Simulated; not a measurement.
Problem. NbO2 in space group I4_1/a (No. 88; Pearson symbol tI96) is relaxed with the unnamed program at the PBEsol level (PAW). What lattice parameters of the conventional cell result?

Solution. a = 13.631 Å, c = 5.993 Å.

Problem. Give the free coordinates with the occupied sites.

Solution. In one choice of origin and axes:

```csv
atom,site,symmetry,x,y,z
Nb,16f,1,0.6127,0.1275,0.0992
Nb,16f,1,0.1327,0.1246,0.0964
O,16f,1,0.2734,0.1246,0.1260
O,16f,1,0.2374,0.3740,0.1200
O,16f,1,0.1271,0.0280,0.3827
O,16f,1,0.0134,0.3771,0.1067
```

Problem. Is it a metal or does it have a gap at this level?

Solution. A gap of 0.40 eV, indirect.

Measured, for comparison: gap (eV) 0.88 [resistance against temperature, as cited; temperature not stated; as given in Samuel Berman, Ainur Zhussupbekova, Jos E. Boschker et al., Physical review. B. (2023), arXiv:2311.16469] against 0.40 (no spin–orbit coupling). The calculation is for a static lattice.

The first step of the workflow began from a Materials Project structure, measured or hypothetical; the Crystallography Open Database files this formula in space group No. 88, but the cells were not matched. Whether it is the stable phase at ambient conditions was not checked. The cell was relaxed with PBEsol under the symmetry of its start; whether a distortion lowers the energy is not shown. The run is not spin-polarised. Scalar-relativistic: spin–orbit coupling is off unless named, which matters more the heavier the elements.

Potentials: the earlier of the program's two PAW sets. The files were generated under PBE; for other functionals the program regenerates the frozen cores, and for LDA and PBEsol the local potential too.
